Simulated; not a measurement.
# CH₄ (triplet): PBE, revPBE, r2SCAN, PBE0 over a scan of the distance H1–H2 along a hydrogen transfer, cc-pVDZ, part 2 of 3

Gaussian basis; cc-pVDZ, all electrons in the functionals. The steps go on from the part before.

## (17) revPBE, 1.115 Å

The input, in.yaml:

```yaml
crystal:
  periodic: [false, false, false]
  atoms:
    - {symbol: H, position_ang: [-2.179461, 0.000000, 0.000000]}
    - {symbol: H, position_ang: [-1.064461, 0.000000, 0.000000]}
    - {symbol: C, position_ang: [0.173539, 0.000000, 0.000000]}
    - {symbol: H, position_ang: [0.588007, 0.000000, 0.996161]}
    - {symbol: H, position_ang: [0.588007, 0.000000, -0.996161]}
basis:
  gaussian: {orbitals: cc-pVDZ}
magnetization: {spin_polarized: true, initial_magnetization: 2}
hamiltonian: {xc: {name: revPBE}}
```

Run with:

```sh
dft run in.yaml --threads 1 --pin off --events-out ev --progress --plain --max-ram 2746MiB --backend cpu
```

The log of the run, cut to the lines that bear on the results:

```text
Functional definition: revPBE
  name "revPBE"
  cite "Zhang & Yang, Phys. Rev. Lett. 80, 890 (1998) doi:10.1103/PhysRevLett.80.890"
  cite "Perdew, Burke & Ernzerhof, Phys. Rev. Lett. 77, 3865 (1996) doi:10.1103/PhysRevLett.77.3865"
[...]
412 factors; their error is unknown
[...]
mean field -1097.02412366 eV, -40.3148929550 hartree, gradient 2.8e-5 eV, S^2 2.009461; 0 other end points of the search recorded, 0 dependent functions left out
reference -1097.02416045 eV, -40.3148943068 hartree; 6, 4 occupied and 28, 30 virtual orbitals, 412 factors
Total energy: -1097.02416045 eV, -40.3148943068 hartree
```

Wall time 0.51 s (1 thread of AMD EPYC 7R13, shared host).

From the report: ⟨S²⟩ of the determinant 2.009 (pure triplet: 2.00).

From 0.745 Å: -0.261 eV.

## (18) revPBE, 1.189 Å

The input, in.yaml:

```yaml
crystal:
  periodic: [false, false, false]
  atoms:
    - {symbol: H, position_ang: [-2.184110, 0.000000, 0.000000]}
    - {symbol: H, position_ang: [-0.995110, 0.000000, 0.000000]}
    - {symbol: C, position_ang: [0.168890, 0.000000, 0.000000]}
    - {symbol: H, position_ang: [0.583358, 0.000000, 0.996161]}
    - {symbol: H, position_ang: [0.583358, 0.000000, -0.996161]}
basis:
  gaussian: {orbitals: cc-pVDZ}
magnetization: {spin_polarized: true, initial_magnetization: 2}
hamiltonian: {xc: {name: revPBE}}
```

Launched as before.

The log of the run, cut to the lines that bear on the results:

```text
Functional definition: revPBE
  name "revPBE"
  cite "Zhang & Yang, Phys. Rev. Lett. 80, 890 (1998) doi:10.1103/PhysRevLett.80.890"
  cite "Perdew, Burke & Ernzerhof, Phys. Rev. Lett. 77, 3865 (1996) doi:10.1103/PhysRevLett.77.3865"
[...]
412 factors; their error is unknown
[...]
mean field -1097.06773475 eV, -40.3164956330 hartree, gradient 2.2e-5 eV, S^2 2.007919; 0 other end points of the search recorded, 0 dependent functions left out
reference -1097.06777192 eV, -40.3164969987 hartree; 6, 4 occupied and 28, 30 virtual orbitals, 412 factors
Total energy: -1097.06777192 eV, -40.3164969987 hartree
```

Wall time 0.4 s (1 thread of AMD EPYC 7R13, shared host).

From the report: ⟨S²⟩ of the determinant 2.008 (pure triplet: 2.00).

From 0.745 Å: -0.304 eV.

## (19) revPBE, 1.263 Å

The input, in.yaml:

```yaml
crystal:
  periodic: [false, false, false]
  atoms:
    - {symbol: H, position_ang: [-2.188760, 0.000000, 0.000000]}
    - {symbol: H, position_ang: [-0.925760, 0.000000, 0.000000]}
    - {symbol: C, position_ang: [0.164240, 0.000000, 0.000000]}
    - {symbol: H, position_ang: [0.578708, 0.000000, 0.996161]}
    - {symbol: H, position_ang: [0.578708, 0.000000, -0.996161]}
basis:
  gaussian: {orbitals: cc-pVDZ}
magnetization: {spin_polarized: true, initial_magnetization: 2}
hamiltonian: {xc: {name: revPBE}}
```

Same command.

The log of the run, cut to the lines that bear on the results:

```text
Functional definition: revPBE
  name "revPBE"
  cite "Zhang & Yang, Phys. Rev. Lett. 80, 890 (1998) doi:10.1103/PhysRevLett.80.890"
  cite "Perdew, Burke & Ernzerhof, Phys. Rev. Lett. 77, 3865 (1996) doi:10.1103/PhysRevLett.77.3865"
[...]
412 factors; their error is unknown
[...]
mean field -1097.03460164 eV, -40.3152780135 hartree, gradient 1.6e-5 eV, S^2 2.006536; 0 other end points of the search recorded, 0 dependent functions left out
reference -1097.03463899 eV, -40.3152793861 hartree; 6, 4 occupied and 28, 30 virtual orbitals, 412 factors
Total energy: -1097.03463899 eV, -40.3152793861 hartree
```

Run time: 0.37 s. Hardware: 1 thread of AMD EPYC 7R13, shared host.

From the report: ⟨S²⟩ of the determinant 2.007 (pure triplet: 2.00).

From 0.745 Å: -0.271 eV.

## (20) r2SCAN, 0.693 Å

The input, in.yaml:

```yaml
crystal:
  periodic: [false, false, false]
  atoms:
    - {symbol: H, position_ang: [-2.152947, 0.000000, 0.000000]}
    - {symbol: H, position_ang: [-1.459947, 0.000000, 0.000000]}
    - {symbol: C, position_ang: [0.200053, 0.000000, 0.000000]}
    - {symbol: H, position_ang: [0.614521, 0.000000, 0.996161]}
    - {symbol: H, position_ang: [0.614521, 0.000000, -0.996161]}
basis:
  gaussian: {orbitals: cc-pVDZ}
magnetization: {spin_polarized: true, initial_magnetization: 2}
hamiltonian: {xc: {name: r2SCAN}}
output: {forces: true}
```

Launched as before.

The log of the run:

```text
Functional definition: r2SCAN
  name "r2SCAN"
  cite "Furness, Kaplan, Ning, Perdew & Sun, J. Phys. Chem. Lett. 11, 8208 (2020) doi:10.1021/acs.jpclett.0c02405"
  cite "Furness, Kaplan, Ning, Perdew & Sun, J. Phys. Chem. Lett. 11, 9248 (2020) doi:10.1021/acs.jpclett.0c03077"
  parent r2scan
  parameter k0 = 0.174
  parameter k1 = 0.065
  parameter a1 = 4.9479
  exchange = r2scan_x(k0 = k0, k1 = k1, a1 = a1)
  correlation = r2scan_c
412 factors; their error is unknown
mean field evaluation 1: about -1094.7901 eV, gradient 1.5e1 eV
mean field evaluation 2: about -1095.0527 eV, gradient 1.4e1 eV
mean field evaluation 4: about -1096.2418 eV, gradient 3.1e-1 eV
mean field evaluation 8: about -1096.2350 eV, gradient 3.5e-3 eV
mean field -1096.23500737 eV, -40.2858934662 hartree, gradient 4.4e-5 eV, S^2 2.012721; 0 other end points of the search recorded, 0 dependent functions left out
the calculation of the forces begins
reference -1096.23501523 eV, -40.2858937551 hartree; 6, 4 occupied and 28, 30 virtual orbitals, 412 factors
Total energy: -1096.23501523 eV, -40.2858937551 hartree
Atom 0 at    -2.152947     0.000000     0.000000 Å, force    -4.376410     0.000000     0.000000 eV/Å
Atom 1 at    -1.459947     0.000000     0.000000 Å, force     3.690893    -0.000000    -0.000000 eV/Å
Atom 2 at     0.200053     0.000000     0.000000 Å, force     0.044329    -0.000000    -0.000000 eV/Å
Atom 3 at     0.614521     0.000000     0.996161 Å, force     0.320594     0.000000     0.327307 eV/Å
Atom 4 at     0.614521     0.000000    -0.996161 Å, force     0.320594     0.000000    -0.327307 eV/Å
Dipole moment:     0.110975     0.000000     0.000000 e Å
```

Wall time 0.91 s (1 thread of AMD EPYC 7R13, shared host).

From the report: ⟨S²⟩ of the determinant 2.013 (pure triplet: 2.00).

## (21) r2SCAN, 0.745 Å

The input, in.yaml:

```yaml
crystal:
  periodic: [false, false, false]
  atoms:
    - {symbol: H, position_ang: [-2.156214, 0.000000, 0.000000]}
    - {symbol: H, position_ang: [-1.411214, 0.000000, 0.000000]}
    - {symbol: C, position_ang: [0.196786, 0.000000, 0.000000]}
    - {symbol: H, position_ang: [0.611254, 0.000000, 0.996161]}
    - {symbol: H, position_ang: [0.611254, 0.000000, -0.996161]}
basis:
  gaussian: {orbitals: cc-pVDZ}
magnetization: {spin_polarized: true, initial_magnetization: 2}
hamiltonian: {xc: {name: r2SCAN}}
```

The command is unchanged.

The log of the run, cut to the lines that bear on the results:

```text
Functional definition: r2SCAN
  name "r2SCAN"
  cite "Furness, Kaplan, Ning, Perdew & Sun, J. Phys. Chem. Lett. 11, 8208 (2020) doi:10.1021/acs.jpclett.0c02405"
  cite "Furness, Kaplan, Ning, Perdew & Sun, J. Phys. Chem. Lett. 11, 9248 (2020) doi:10.1021/acs.jpclett.0c03077"
  parent r2scan
[...]
412 factors; their error is unknown
[...]
mean field -1096.37414550 eV, -40.2910066981 hartree, gradient 5.0e-5 eV, S^2 2.014056; 0 other end points of the search recorded, 0 dependent functions left out
reference -1096.37415348 eV, -40.2910069912 hartree; 6, 4 occupied and 28, 30 virtual orbitals, 412 factors
Total energy: -1096.37415348 eV, -40.2910069912 hartree
```

Wall time 0.83 s (1 thread of AMD EPYC 7R13, shared host).

From the report: ⟨S²⟩ of the determinant 2.014 (pure triplet: 2.00).

## (22) r2SCAN, 0.819 Å

The input, in.yaml:

```yaml
crystal:
  periodic: [false, false, false]
  atoms:
    - {symbol: H, position_ang: [-2.160863, 0.000000, 0.000000]}
    - {symbol: H, position_ang: [-1.341863, 0.000000, 0.000000]}
    - {symbol: C, position_ang: [0.192137, 0.000000, 0.000000]}
    - {symbol: H, position_ang: [0.606605, 0.000000, 0.996161]}
    - {symbol: H, position_ang: [0.606605, 0.000000, -0.996161]}
basis:
  gaussian: {orbitals: cc-pVDZ}
magnetization: {spin_polarized: true, initial_magnetization: 2}
hamiltonian: {xc: {name: r2SCAN}}
```

Launched as before.

The log of the run, cut to the lines that bear on the results:

```text
Functional definition: r2SCAN
  name "r2SCAN"
  cite "Furness, Kaplan, Ning, Perdew & Sun, J. Phys. Chem. Lett. 11, 8208 (2020) doi:10.1021/acs.jpclett.0c02405"
  cite "Furness, Kaplan, Ning, Perdew & Sun, J. Phys. Chem. Lett. 11, 9248 (2020) doi:10.1021/acs.jpclett.0c03077"
  parent r2scan
[...]
412 factors; their error is unknown
[...]
mean field -1096.45055895 eV, -40.2938148407 hartree, gradient 7.2e-5 eV, S^2 2.016352; 0 other end points of the search recorded, 0 dependent functions left out
reference -1096.45056714 eV, -40.2938151415 hartree; 6, 4 occupied and 28, 30 virtual orbitals, 412 factors
Total energy: -1096.45056714 eV, -40.2938151415 hartree
```

It took 0.79 s on 1 thread of AMD EPYC 7R13, shared host.

From the report: ⟨S²⟩ of the determinant 2.016 (pure triplet: 2.00).

From 0.745 Å: -0.076 eV.

## (23) r2SCAN, 0.893 Å

The input, in.yaml:

```yaml
crystal:
  periodic: [false, false, false]
  atoms:
    - {symbol: H, position_ang: [-2.165513, 0.000000, 0.000000]}
    - {symbol: H, position_ang: [-1.272513, 0.000000, 0.000000]}
    - {symbol: C, position_ang: [0.187487, 0.000000, 0.000000]}
    - {symbol: H, position_ang: [0.601955, 0.000000, 0.996161]}
    - {symbol: H, position_ang: [0.601955, 0.000000, -0.996161]}
basis:
  gaussian: {orbitals: cc-pVDZ}
magnetization: {spin_polarized: true, initial_magnetization: 2}
hamiltonian: {xc: {name: r2SCAN}}
output: {forces: true}
```

The command is unchanged.

The log of the run:

```text
Functional definition: r2SCAN
  name "r2SCAN"
  cite "Furness, Kaplan, Ning, Perdew & Sun, J. Phys. Chem. Lett. 11, 8208 (2020) doi:10.1021/acs.jpclett.0c02405"
  cite "Furness, Kaplan, Ning, Perdew & Sun, J. Phys. Chem. Lett. 11, 9248 (2020) doi:10.1021/acs.jpclett.0c03077"
  parent r2scan
  parameter k0 = 0.174
  parameter k1 = 0.065
  parameter a1 = 4.9479
  exchange = r2scan_x(k0 = k0, k1 = k1, a1 = a1)
  correlation = r2scan_c
412 factors; their error is unknown
mean field evaluation 1: about -1094.6424 eV, gradient 1.7e1 eV
mean field evaluation 2: about -1094.1197 eV, gradient 2.0e1 eV
mean field evaluation 4: about -1096.4778 eV, gradient 4.8e-1 eV
mean field evaluation 8: about -1096.4718 eV, gradient 5.0e-3 eV
mean field -1096.47175894 eV, -40.2945939259 hartree, gradient 4.8e-5 eV, S^2 2.018448; 0 other end points of the search recorded, 0 dependent functions left out
the calculation of the forces begins
reference -1096.47176729 eV, -40.2945942327 hartree; 6, 4 occupied and 28, 30 virtual orbitals, 412 factors
Total energy: -1096.47176729 eV, -40.2945942327 hartree
Atom 0 at    -2.165513     0.000000     0.000000 Å, force     0.130529     0.000000     0.000000 eV/Å
Atom 1 at    -1.272513     0.000000     0.000000 Å, force     0.237840    -0.000000     0.000000 eV/Å
Atom 2 at     0.187487     0.000000     0.000000 Å, force    -1.215229    -0.000000    -0.000000 eV/Å
Atom 3 at     0.601955     0.000000     0.996161 Å, force     0.423430     0.000000     0.271780 eV/Å
Atom 4 at     0.601955     0.000000    -0.996161 Å, force     0.423430     0.000000    -0.271780 eV/Å
Dipole moment:     0.135473     0.000000    -0.000000 e Å
```

It took 0.82 s on 1 thread of AMD EPYC 7R13, shared host.

From the report: ⟨S²⟩ of the determinant 2.018 (pure triplet: 2.00).

From 0.745 Å: -0.098 eV.

## (24) r2SCAN, 0.967 Å

The input, in.yaml:

```yaml
crystal:
  periodic: [false, false, false]
  atoms:
    - {symbol: H, position_ang: [-2.170162, 0.000000, 0.000000]}
    - {symbol: H, position_ang: [-1.203162, 0.000000, 0.000000]}
    - {symbol: C, position_ang: [0.182838, 0.000000, 0.000000]}
    - {symbol: H, position_ang: [0.597306, 0.000000, 0.996161]}
    - {symbol: H, position_ang: [0.597306, 0.000000, -0.996161]}
basis:
  gaussian: {orbitals: cc-pVDZ}
magnetization: {spin_polarized: true, initial_magnetization: 2}
hamiltonian: {xc: {name: r2SCAN}}
```

Same command.

The log of the run, cut to the lines that bear on the results:

```text
Functional definition: r2SCAN
  name "r2SCAN"
  cite "Furness, Kaplan, Ning, Perdew & Sun, J. Phys. Chem. Lett. 11, 8208 (2020) doi:10.1021/acs.jpclett.0c02405"
  cite "Furness, Kaplan, Ning, Perdew & Sun, J. Phys. Chem. Lett. 11, 9248 (2020) doi:10.1021/acs.jpclett.0c03077"
  parent r2scan
[...]
412 factors; their error is unknown
[...]
mean field -1096.50055823 eV, -40.2956522803 hartree, gradient 1.8e-5 eV, S^2 2.019156; 0 other end points of the search recorded, 0 dependent functions left out
reference -1096.50056665 eV, -40.2956525896 hartree; 6, 4 occupied and 28, 30 virtual orbitals, 412 factors
Total energy: -1096.50056665 eV, -40.2956525896 hartree
```

It took 0.78 s on 1 thread of AMD EPYC 7R13, shared host.

From the report: ⟨S²⟩ of the determinant 2.019 (pure triplet: 2.00).

From 0.745 Å: -0.126 eV.

## (25) r2SCAN, 1.041 Å

The input, in.yaml:

```yaml
crystal:
  periodic: [false, false, false]
  atoms:
    - {symbol: H, position_ang: [-2.174811, 0.000000, 0.000000]}
    - {symbol: H, position_ang: [-1.133811, 0.000000, 0.000000]}
    - {symbol: C, position_ang: [0.178189, 0.000000, 0.000000]}
    - {symbol: H, position_ang: [0.592657, 0.000000, 0.996161]}
    - {symbol: H, position_ang: [0.592657, 0.000000, -0.996161]}
basis:
  gaussian: {orbitals: cc-pVDZ}
magnetization: {spin_polarized: true, initial_magnetization: 2}
hamiltonian: {xc: {name: r2SCAN}}
output: {forces: true}
```

Same command.

The log of the run:

```text
Functional definition: r2SCAN
  name "r2SCAN"
  cite "Furness, Kaplan, Ning, Perdew & Sun, J. Phys. Chem. Lett. 11, 8208 (2020) doi:10.1021/acs.jpclett.0c02405"
  cite "Furness, Kaplan, Ning, Perdew & Sun, J. Phys. Chem. Lett. 11, 9248 (2020) doi:10.1021/acs.jpclett.0c03077"
  parent r2scan
  parameter k0 = 0.174
  parameter k1 = 0.065
  parameter a1 = 4.9479
  exchange = r2scan_x(k0 = k0, k1 = k1, a1 = a1)
  correlation = r2scan_c
412 factors; their error is unknown
mean field evaluation 1: about -1094.3395 eV, gradient 2.0e1 eV
mean field evaluation 2: about -1093.2351 eV, gradient 2.3e1 eV
mean field evaluation 4: about -1096.5694 eV, gradient 4.5e-1 eV
mean field evaluation 8: about -1096.5625 eV, gradient 1.0e-1 eV
mean field evaluation 16: about -1096.5626 eV, gradient 1.3e-5 eV
mean field -1096.56255871 eV, -40.2979307557 hartree, gradient 1.3e-5 eV, S^2 2.017816; 0 other end points of the search recorded, 0 dependent functions left out
the calculation of the forces begins
reference -1096.56256713 eV, -40.2979310653 hartree; 6, 4 occupied and 28, 30 virtual orbitals, 412 factors
Total energy: -1096.56256713 eV, -40.2979310653 hartree
Atom 0 at    -2.174811     0.000000     0.000000 Å, force     0.072776     0.000000     0.000000 eV/Å
Atom 1 at    -1.133811     0.000000     0.000000 Å, force     1.053555    -0.000000     0.000000 eV/Å
Atom 2 at     0.178189     0.000000     0.000000 Å, force    -2.254527     0.000000    -0.000000 eV/Å
Atom 3 at     0.592657     0.000000     0.996161 Å, force     0.564098     0.000000     0.191178 eV/Å
Atom 4 at     0.592657     0.000000    -0.996161 Å, force     0.564098    -0.000000    -0.191178 eV/Å
Dipole moment:     0.126497    -0.000000    -0.000000 e Å
```

Run time: 0.91 s. Hardware: 1 thread of AMD EPYC 7R13, shared host.

From the report: ⟨S²⟩ of the determinant 2.018 (pure triplet: 2.00).

From 0.745 Å: -0.188 eV.

## (26) r2SCAN, 1.115 Å

The input, in.yaml:

```yaml
crystal:
  periodic: [false, false, false]
  atoms:
    - {symbol: H, position_ang: [-2.179461, 0.000000, 0.000000]}
    - {symbol: H, position_ang: [-1.064461, 0.000000, 0.000000]}
    - {symbol: C, position_ang: [0.173539, 0.000000, 0.000000]}
    - {symbol: H, position_ang: [0.588007, 0.000000, 0.996161]}
    - {symbol: H, position_ang: [0.588007, 0.000000, -0.996161]}
basis:
  gaussian: {orbitals: cc-pVDZ}
magnetization: {spin_polarized: true, initial_magnetization: 2}
hamiltonian: {xc: {name: r2SCAN}}
output: {forces: true}
```

The command is unchanged.

The log of the run:

```text
Functional definition: r2SCAN
  name "r2SCAN"
  cite "Furness, Kaplan, Ning, Perdew & Sun, J. Phys. Chem. Lett. 11, 8208 (2020) doi:10.1021/acs.jpclett.0c02405"
  cite "Furness, Kaplan, Ning, Perdew & Sun, J. Phys. Chem. Lett. 11, 9248 (2020) doi:10.1021/acs.jpclett.0c03077"
  parent r2scan
  parameter k0 = 0.174
  parameter k1 = 0.065
  parameter a1 = 4.9479
  exchange = r2scan_x(k0 = k0, k1 = k1, a1 = a1)
  correlation = r2scan_c
412 factors; their error is unknown
mean field evaluation 1: about -1094.2609 eV, gradient 2.0e1 eV
mean field evaluation 2: about -1093.0888 eV, gradient 2.4e1 eV
mean field evaluation 4: about -1096.6555 eV, gradient 3.9e-1 eV
mean field evaluation 8: about -1096.6475 eV, gradient 9.4e-2 eV
mean field -1096.64756495 eV, -40.3010546775 hartree, gradient 4.9e-5 eV, S^2 2.015130; 0 other end points of the search recorded, 0 dependent functions left out
the calculation of the forces begins
reference -1096.64757337 eV, -40.3010549868 hartree; 6, 4 occupied and 28, 30 virtual orbitals, 412 factors
Total energy: -1096.64757337 eV, -40.3010549868 hartree
Atom 0 at    -2.179461     0.000000     0.000000 Å, force    -0.183576    -0.000000    -0.000000 eV/Å
Atom 1 at    -1.064461     0.000000     0.000000 Å, force     1.151833     0.000000     0.000000 eV/Å
Atom 2 at     0.173539     0.000000     0.000000 Å, force    -2.258124     0.000000    -0.000000 eV/Å
Atom 3 at     0.588007     0.000000     0.996161 Å, force     0.644933    -0.000000     0.146947 eV/Å
Atom 4 at     0.588007     0.000000    -0.996161 Å, force     0.644933    -0.000000    -0.146947 eV/Å
Dipole moment:     0.115224     0.000000     0.000000 e Å
```

Run time: 0.91 s. Hardware: 1 thread of AMD EPYC 7R13, shared host.

From the report: ⟨S²⟩ of the determinant 2.015 (pure triplet: 2.00).

From 0.745 Å: -0.273 eV.

## (27) r2SCAN, 1.189 Å

The input, in.yaml:

```yaml
crystal:
  periodic: [false, false, false]
  atoms:
    - {symbol: H, position_ang: [-2.184110, 0.000000, 0.000000]}
    - {symbol: H, position_ang: [-0.995110, 0.000000, 0.000000]}
    - {symbol: C, position_ang: [0.168890, 0.000000, 0.000000]}
    - {symbol: H, position_ang: [0.583358, 0.000000, 0.996161]}
    - {symbol: H, position_ang: [0.583358, 0.000000, -0.996161]}
basis:
  gaussian: {orbitals: cc-pVDZ}
magnetization: {spin_polarized: true, initial_magnetization: 2}
hamiltonian: {xc: {name: r2SCAN}}
output: {forces: true}
```

Launched as before.

The log of the run:

```text
Functional definition: r2SCAN
  name "r2SCAN"
  cite "Furness, Kaplan, Ning, Perdew & Sun, J. Phys. Chem. Lett. 11, 8208 (2020) doi:10.1021/acs.jpclett.0c02405"
  cite "Furness, Kaplan, Ning, Perdew & Sun, J. Phys. Chem. Lett. 11, 9248 (2020) doi:10.1021/acs.jpclett.0c03077"
  parent r2scan
  parameter k0 = 0.174
  parameter k1 = 0.065
  parameter a1 = 4.9479
  exchange = r2scan_x(k0 = k0, k1 = k1, a1 = a1)
  correlation = r2scan_c
412 factors; their error is unknown
mean field evaluation 1: about -1094.1861 eV, gradient 2.1e1 eV
mean field evaluation 2: about -1093.0763 eV, gradient 2.4e1 eV
mean field evaluation 4: about -1096.7237 eV, gradient 3.2e-1 eV
mean field evaluation 8: about -1096.7155 eV, gradient 6.9e-3 eV
mean field -1096.71552834 eV, -40.3035522859 hartree, gradient 5.1e-5 eV, S^2 2.012322; 0 other end points of the search recorded, 0 dependent functions left out
the calculation of the forces begins
reference -1096.71553676 eV, -40.3035525953 hartree; 6, 4 occupied and 28, 30 virtual orbitals, 412 factors
Total energy: -1096.71553676 eV, -40.3035525953 hartree
Atom 0 at    -2.184110     0.000000     0.000000 Å, force    -0.391990    -0.000000    -0.000000 eV/Å
Atom 1 at    -0.995110     0.000000     0.000000 Å, force     0.543106     0.000000    -0.000000 eV/Å
Atom 2 at     0.168890     0.000000     0.000000 Å, force    -1.601293    -0.000000     0.000000 eV/Å
Atom 3 at     0.583358     0.000000     0.996161 Å, force     0.725088    -0.000000     0.105489 eV/Å
Atom 4 at     0.583358     0.000000    -0.996161 Å, force     0.725088    -0.000000    -0.105489 eV/Å
Dipole moment:     0.102933    -0.000000     0.000000 e Å
```

Wall time 0.79 s (1 thread of AMD EPYC 7R13, shared host).

From the report: ⟨S²⟩ of the determinant 2.012 (pure triplet: 2.00).

From 0.745 Å: -0.341 eV.

## (28) r2SCAN, 1.263 Å

The input, in.yaml:

```yaml
crystal:
  periodic: [false, false, false]
  atoms:
    - {symbol: H, position_ang: [-2.188760, 0.000000, 0.000000]}
    - {symbol: H, position_ang: [-0.925760, 0.000000, 0.000000]}
    - {symbol: C, position_ang: [0.164240, 0.000000, 0.000000]}
    - {symbol: H, position_ang: [0.578708, 0.000000, 0.996161]}
    - {symbol: H, position_ang: [0.578708, 0.000000, -0.996161]}
basis:
  gaussian: {orbitals: cc-pVDZ}
magnetization: {spin_polarized: true, initial_magnetization: 2}
hamiltonian: {xc: {name: r2SCAN}}
```

The command is unchanged.

The log of the run, cut to the lines that bear on the results:

```text
Functional definition: r2SCAN
  name "r2SCAN"
  cite "Furness, Kaplan, Ning, Perdew & Sun, J. Phys. Chem. Lett. 11, 8208 (2020) doi:10.1021/acs.jpclett.0c02405"
  cite "Furness, Kaplan, Ning, Perdew & Sun, J. Phys. Chem. Lett. 11, 9248 (2020) doi:10.1021/acs.jpclett.0c03077"
  parent r2scan
[...]
412 factors; their error is unknown
[...]
mean field -1096.70344850 eV, -40.3031083601 hartree, gradient 3.0e-5 eV, S^2 2.010035; 0 other end points of the search recorded, 0 dependent functions left out
reference -1096.70345693 eV, -40.3031086700 hartree; 6, 4 occupied and 28, 30 virtual orbitals, 412 factors
Total energy: -1096.70345693 eV, -40.3031086700 hartree
```

It took 0.88 s on 1 thread of AMD EPYC 7R13, shared host.

From the report: ⟨S²⟩ of the determinant 2.010 (pure triplet: 2.00).

From 0.745 Å: -0.329 eV.

(Part 2 of 3 ends here.)
